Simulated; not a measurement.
We consider TlInTe2 (I4/mcm, No. 140), described by PBEsol (PAW).

Run with plane-wave cutoff 520 eV, 6×6×6 k mesh, Fermi–Dirac smearing 0.01 eV, scalar-relativistic PAW data made under PBE.

Cell (measured lattice):

Space group I4/mcm (No. 140); a = 8.494 Å, b = 8.494 Å, c = 7.181 Å, α = 90.00°, β = 90.00°, γ = 90.00°

```json
[
 {"atom": "Tl", "site": "4a", "symmetry": "422", "x": "0.0000", "y": "0.0000", "z": "0.2500"},
 {"atom": "In", "site": "4b", "symmetry": "-42m", "x": "0.0000", "y": "0.5000", "z": "0.2500"},
 {"atom": "Te", "site": "8h", "symmetry": "m.2m", "x": "0.3187", "y": "0.1813", "z": "0.0000"}
]
```
(The calculation used a cell of 8 atoms; values per cell refer to that cell.)

Give the computed band gap, smallest direct gap on the k points sampled and Γ–Γ gap.


* **band gap**: 0.32 eV
* **smallest direct gap on the k points sampled**: 0.53 eV
* **Γ–Γ gap**: 2.40 eV

Measured, for comparison: band gap 0.75 ± 0.05 eV (temperature not stated, midpoint of the printed range, thermal gap, spread of authors; as tabulated in arXiv:0804.1639).

Note: cell and atoms aren't relaxed at this level (largest force component 0.07 eV/Å, pressure -0.5 GPa).

Spin–orbit coupling is not included; with these elements it can move the gap by several tenths of an eV or more.

Static lattice: no zero-point or thermal effects.

The program is a quantum-chemistry and plane-wave code.
